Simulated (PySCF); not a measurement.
# RPA@B97-1/ccECP-cc-pVDZ (density fitting with def2-universal-jkfit, core potential) run of C3H3O (SMILES C=[C]C=O)

What is the energy difference between two shapes of C3H3O at RPA@B97-1/ccECP-cc-pVDZ (density fitting with def2-universal-jkfit, core potential)? Input form: a Python script.

The calculation is run with PySCF 2.14.0.

4 further runs of the same task are left out: 1 that didn't finish, 3 set aside as unsound or not needed.

## (1) The structure to begin with

C3H3O: 7 atoms, total charge 0, spin state doublet. SMILES: `C=[C]C=O`. The shape is that of a GFN2-xTB optimisation.

Bond lengths: C1–C2 1.281 Å, C2–C3 1.382 Å, C3–O4 1.229 Å, C1–H5 1.084 Å, C1–H6 1.083 Å, C3–H7 1.109 Å. Angles: C1–C2–C3 179.5°, C2–C3–O4 126.1°, C2–C1–H5 122.7°, C2–C1–H6 122.8°, C2–C3–H7 113.1°, O4–C3–H7 120.8°, H5–C1–H6 114.5°.

## (2) The energy at RPA@B97-1/ccECP-cc-pVDZ (density fitting with def2-universal-jkfit, core potential)

input.py

```python
from pyscf import gto, dft
from pyscf.gw.urpa import URPA

mol = gto.M(
    atom='''
C   -0.715690   1.091920  -0.207730
C   -0.030320   0.028570  -0.008150
C    0.718390  -1.112100   0.209440
O    0.303060  -2.267730   0.172220
H   -0.833700   1.537480  -1.188320
H   -1.225200   1.620210   0.589180
H    1.783450  -0.898350   0.433370
''',
    max_memory=1860,
    verbose=4,
    basis='ccecp-cc-pvdz',
    spin=1,
    ecp={'C': 'ccecp', 'O': 'ccecp', 'H': 'ccecp'},
)

calc0 = dft.UKS(mol)
calc0.xc = 'b97-1'
calc0 = calc0.density_fit(auxbasis='def2-universal-jkfit')
calc0.max_cycle = 100
calc0.kernel()
if not calc0.converged:
    calc0 = calc0.newton().run(calc0.mo_coeff, calc0.mo_occ)

rpa = URPA(calc0)
rpa.kernel()
e_exx = calc0.to_hf().energy_tot(calc0.make_rdm1())
e_tot = e_exx + rpa.e_corr
print('E(%s) = %.9f' % ('B97-1', e_tot))
```

Started as:

```bash
$ OMP_NUM_THREADS=1 python input.py
```

The log of the run:

```text
PySCF version 2.14.0

[INPUT] num. atoms = 7
[INPUT] num. electrons = 21
[INPUT] charge = 0
[INPUT] spin (= nelec alpha-beta = 2S) = 1
[INPUT] symmetry False subgroup None
[INPUT] Mole.unit = angstrom
[INPUT] Symbol           X                Y                Z      unit          X                Y                Z       unit  Magmom
[INPUT]  1 C     -0.715690000000   1.091920000000  -0.207730000000 AA   -1.352458090090   2.063429749935  -0.392552807856 Bohr   0.0
[INPUT]  2 C     -0.030320000000   0.028570000000  -0.008150000000 AA   -0.057296496097   0.053989475379  -0.015401267915 Bohr   0.0
[INPUT]  3 C      0.718390000000  -1.112100000000   0.209440000000 AA    1.357560350626  -2.101564423129   0.395784239529 Bohr   0.0
[INPUT]  4 O      0.303060000000  -2.267730000000   0.172220000000 AA    0.572700399311  -4.285388624460   0.325448633173 Bohr   0.0
[INPUT]  5 H     -0.833700000000   1.537480000000  -1.188320000000 AA   -1.575464670050   2.905416121996  -2.245599348343 Bohr   0.0
[INPUT]  6 H     -1.225200000000   1.620210000000   0.589180000000 AA   -2.315292447817   3.061753164282   1.113388838071 Bohr   0.0
[INPUT]  7 H      1.783450000000  -0.898350000000   0.433370000000 AA    3.370232056856  -1.697635464003   0.818950610603 Bohr   0.0

nuclear repulsion = 49.7172325382995
number of shells = 29
number of NR pGTOs = 216
number of NR cGTOs = 67
basis = ccecp-cc-pvdz
ecp = {'C': 'ccecp', 'O': 'ccecp', 'H': 'ccecp'}

******** <class 'pyscf.df.df_jk.DFUKS'> ********
method = DFUKS
initial guess = minao
damping factor = 0
level_shift factor = 0
DIIS = <class 'pyscf.scf.diis.CDIIS'>
diis_start_cycle = 1
diis_space = 8
diis_damp = 0
SCF conv_tol = 1e-09
SCF conv_tol_grad = None
SCF max_cycles = 100
direct_scf = False
number electrons alpha = 11  beta = 10
XC library pyscf.dft.libxc version 7.0.0
    S. Lehtola, C. Steigemann, M. J.T. Oliveira, and M. A.L. Marques.,  SoftwareX 7, 1–5 (2018)
XC functionals = b97-1
radial grids:
    Treutler-Ahlrichs [JCP 102, 346 (1995); DOI:10.1063/1.469408] (M4) radial grids

becke partition: Becke, JCP 88, 2547 (1988); DOI:10.1063/1.454033
pruning grids: <function nwchem_prune>
grids dens level: 3
symmetrized grids: False
atomic radii adjust function: <function treutler_atomic_radii_adjust>
small_rho_cutoff = 0
Set gradient conv threshold to 3.16228e-05
tot grids = 85864
******** <class 'pyscf.df.df.DF'> ********
auxbasis = def2-universal-jkfit
init E= -34.3110615911328
[... the frontier-level lines of each cycle are left out ...]

cycle= 1 E= -34.5474882498646  delta_E= -0.236  |g|= 0.555  |ddm|= 4.17
cycle= 2 E= -33.5126074435008  delta_E= 1.03  |g|= 1.48  |ddm|= 2.65
cycle= 3 E= -34.6571878167361  delta_E= -1.14  |g|= 0.238  |ddm|= 2.16
cycle= 4 E= -34.6936486386063  delta_E= -0.0365  |g|= 0.0699  |ddm|= 0.523
cycle= 5 E= -34.6967768638627  delta_E= -0.00313  |g|= 0.0231  |ddm|= 0.134
cycle= 6 E= -34.6971501925146  delta_E= -0.000373  |g|= 0.0123  |ddm|= 0.0522
cycle= 7 E= -34.6973128646258  delta_E= -0.000163  |g|= 0.00352  |ddm|= 0.0363
cycle= 8 E= -34.6973324393449  delta_E= -1.96e-05  |g|= 0.002  |ddm|= 0.0134
cycle= 9 E= -34.6973355337687  delta_E= -3.09e-06  |g|= 0.00137  |ddm|= 0.00567
cycle= 10 E= -34.6973372598637  delta_E= -1.73e-06  |g|= 0.000277  |ddm|= 0.00333
cycle= 11 E= -34.6973374093832  delta_E= -1.5e-07  |g|= 0.000141  |ddm|= 0.00132
cycle= 12 E= -34.6973374322735  delta_E= -2.29e-08  |g|= 6.1e-05  |ddm|= 0.000412
cycle= 13 E= -34.6973374415904  delta_E= -9.32e-09  |g|= 2.02e-05  |ddm|= 0.000322
cycle= 14 E= -34.6973374429329  delta_E= -1.34e-09  |g|= 8.52e-06  |ddm|= 0.000119
cycle= 15 E= -34.6973374431377  delta_E= -2.05e-10  |g|= 3.72e-06  |ddm|= 5.05e-05
Extra cycle  E= -34.6973374431494  delta_E= -1.17e-11  |g|= 4.47e-06  |ddm|= 1.52e-05
converged SCF energy = -34.6973374431494  <S^2> = 0.76891702  2S+1 = 2.0188284

******** <class 'pyscf.gw.urpa.URPA'> ********
nocc = (np.int64(11), np.int64(10)), nmo = (67, 67)
Lowest orbital energy difference: ( 2.4650e-01,  1.4613e-01)
E(URPA) = -34.6758000440504  E_corr = -0.763040520700647  E_hf = -33.9127595233497
E(B97-1) = -34.675800044
```

Run time: 13 s. Hardware: 1 thread of Arm Neoverse V1, shared host; peak memory 0.31 GiB.

## (3) The distorted shape at the same level

run.py

```python
from pyscf import gto, dft
from pyscf.gw.urpa import URPA

system = gto.Mole()
system.atom = '''
C   -0.730575   1.056844  -0.195765
C   -0.041065   0.027419  -0.014166
C    0.688649  -1.124399   0.177026
O    0.348167  -2.264569   0.165845
H   -0.828094   1.515141  -1.207722
H   -1.217156   1.658875   0.581689
H    1.802490  -0.884260   0.410957
'''
system.verbose = 4
system.ecp = 'ccecp'
system.basis = 'ccecp-cc-pvdz'
system.spin = 1
system.max_memory = 1860
system.build()

calc0 = dft.UKS(system)
calc0.xc = 'b97-1'
calc0 = calc0.density_fit(auxbasis='def2-universal-jkfit')
calc0.max_cycle = 100
calc0.kernel()
if not calc0.converged:
    calc0 = calc0.newton().run(calc0.mo_coeff, calc0.mo_occ)

rpa = URPA(calc0)
rpa.kernel()
e_exx = calc0.to_hf().energy_tot(calc0.make_rdm1())
e_final = e_exx + rpa.e_corr
print('Final energy', e_final)
```

Started as:

```bash
$ OMP_NUM_THREADS=1 python run.py
```

The log of the run:

```text
PySCF version 2.14.0

[INPUT] num. atoms = 7
[INPUT] num. electrons = 21
[INPUT] charge = 0
[INPUT] spin (= nelec alpha-beta = 2S) = 1
[INPUT] symmetry False subgroup None
[INPUT] Mole.unit = angstrom
[INPUT] Symbol           X                Y                Z      unit          X                Y                Z       unit  Magmom
[INPUT]  1 C     -0.730575000000   1.056844000000  -0.195765000000 AA   -1.380586663454   1.997145716390  -0.369942234775 Bohr   0.0
[INPUT]  2 C     -0.041065000000   0.027419000000  -0.014166000000 AA   -0.077601603305   0.051814400609  -0.026769860281 Bohr   0.0
[INPUT]  3 C      0.688649000000  -1.124399000000   0.177026000000 AA    1.301358005956  -2.124806164735   0.334530656927 Bohr   0.0
[INPUT]  4 O      0.348167000000  -2.264569000000   0.165845000000 AA    0.657940275611  -4.279415200180   0.313401629128 Bohr   0.0
[INPUT]  5 H     -0.828094000000   1.515141000000  -1.207722000000 AA   -1.564870865396   2.863201530100  -2.282263814612 Bohr   0.0
[INPUT]  6 H     -1.217156000000   1.658875000000   0.581689000000 AA   -2.300091490871   3.134819424888   1.099232899672 Bohr   0.0
[INPUT]  7 H      1.802490000000  -0.884260000000   0.410957000000 AA    3.406212442267  -1.671009222908   0.776596178973 Bohr   0.0

nuclear repulsion = 50.1007170490875
number of shells = 29
number of NR pGTOs = 216
number of NR cGTOs = 67
basis = ccecp-cc-pvdz
ecp = ccecp

******** <class 'pyscf.df.df_jk.DFUKS'> ********
method = DFUKS
initial guess = minao
damping factor = 0
level_shift factor = 0
DIIS = <class 'pyscf.scf.diis.CDIIS'>
diis_start_cycle = 1
diis_space = 8
diis_damp = 0
SCF conv_tol = 1e-09
SCF conv_tol_grad = None
SCF max_cycles = 100
direct_scf = False
number electrons alpha = 11  beta = 10
XC library pyscf.dft.libxc version 7.0.0
    S. Lehtola, C. Steigemann, M. J.T. Oliveira, and M. A.L. Marques.,  SoftwareX 7, 1–5 (2018)
XC functionals = b97-1
radial grids:
    Treutler-Ahlrichs [JCP 102, 346 (1995); DOI:10.1063/1.469408] (M4) radial grids

becke partition: Becke, JCP 88, 2547 (1988); DOI:10.1063/1.454033
pruning grids: <function nwchem_prune>
grids dens level: 3
symmetrized grids: False
atomic radii adjust function: <function treutler_atomic_radii_adjust>
small_rho_cutoff = 0
Set gradient conv threshold to 3.16228e-05
tot grids = 85864
******** <class 'pyscf.df.df.DF'> ********
auxbasis = def2-universal-jkfit
init E= -34.3086903090263
[... the frontier-level lines of each cycle are left out ...]


cycle= 1 E= -34.5383331267336  delta_E= -0.23  |g|= 0.556  |ddm|= 4.33
cycle= 2 E= -34.0895979848061  delta_E= 0.449  |g|= 1.15  |ddm|= 2.57
cycle= 3 E= -34.6740987146719  delta_E= -0.585  |g|= 0.146  |ddm|= 1.83
cycle= 4 E= -34.6857575075004  delta_E= -0.0117  |g|= 0.0607  |ddm|= 0.341
cycle= 5 E= -34.6878575529196  delta_E= -0.0021  |g|= 0.0185  |ddm|= 0.103
cycle= 6 E= -34.6880574502392  delta_E= -0.0002  |g|= 0.0102  |ddm|= 0.0378
cycle= 7 E= -34.6881444375219  delta_E= -8.7e-05  |g|= 0.00442  |ddm|= 0.0253
cycle= 8 E= -34.6881648967397  delta_E= -2.05e-05  |g|= 0.00175  |ddm|= 0.014
cycle= 9 E= -34.6881682289762  delta_E= -3.33e-06  |g|= 0.000482  |ddm|= 0.00492
cycle= 10 E= -34.6881687694709  delta_E= -5.4e-07  |g|= 0.000195  |ddm|= 0.00235
cycle= 11 E= -34.688168872231  delta_E= -1.03e-07  |g|= 9.06e-05  |ddm|= 0.0011
cycle= 12 E= -34.6881688982051  delta_E= -2.6e-08  |g|= 3.51e-05  |ddm|= 0.00058
cycle= 13 E= -34.688168905442  delta_E= -7.24e-09  |g|= 1.61e-05  |ddm|= 0.000379
cycle= 14 E= -34.6881689063526  delta_E= -9.11e-10  |g|= 1.35e-05  |ddm|= 0.000142
Extra cycle  E= -34.6881689062495  delta_E= 1.03e-10  |g|= 2.44e-05  |ddm|= 5.79e-05
converged SCF energy = -34.6881689062495  <S^2> = 0.7648827  2S+1 = 2.0148277

******** <class 'pyscf.gw.urpa.URPA'> ********
nocc = (np.int64(11), np.int64(10)), nmo = (67, 67)
Lowest orbital energy difference: ( 2.4862e-01,  1.4272e-01)
E(URPA) = -34.6645289020381  E_corr = -0.76101038878428  E_hf = -33.9035185132538
Final energy -34.6645289020381
```

Run time: 13 s. Hardware: 1 thread of Arm Neoverse V1, shared host; peak memory 0.31 GiB.

## (4) Summary of results

At RPA@B97-1/ccECP-cc-pVDZ (density fitting with def2-universal-jkfit, core potential):

```
                                                                      quantity         value
                                                     first shape: total energy  -34.67580 Eh
                          first shape: dipole moment (B97-1 Kohn–Sham density)        3.40 D
    first shape: HOMO energy (B97-1 Kohn–Sham orbitals) (highest over α and β)      -6.93 eV
     first shape: LUMO energy (B97-1 Kohn–Sham orbitals) (lowest over α and β)      -3.49 eV
                                           first shape: RPA correlation energy    -763.0 mEh
                                first shape: ⟨S²⟩ of the reference determinant         0.769
                                                 distorted shape: total energy  -34.66453 Eh
                      distorted shape: dipole moment (B97-1 Kohn–Sham density)        3.36 D
distorted shape: HOMO energy (B97-1 Kohn–Sham orbitals) (highest over α and β)      -6.86 eV
 distorted shape: LUMO energy (B97-1 Kohn–Sham orbitals) (lowest over α and β)      -3.51 eV
                                       distorted shape: RPA correlation energy    -761.0 mEh
                            distorted shape: ⟨S²⟩ of the reference determinant         0.765
                                        energy change with the atoms displaced      0.307 eV
```

What this shows: With the atoms displaced the energy rises by 0.31 eV (29.6 kJ/mol). The first shape isn't relaxed at this level, so the change isn't measured from a minimum.
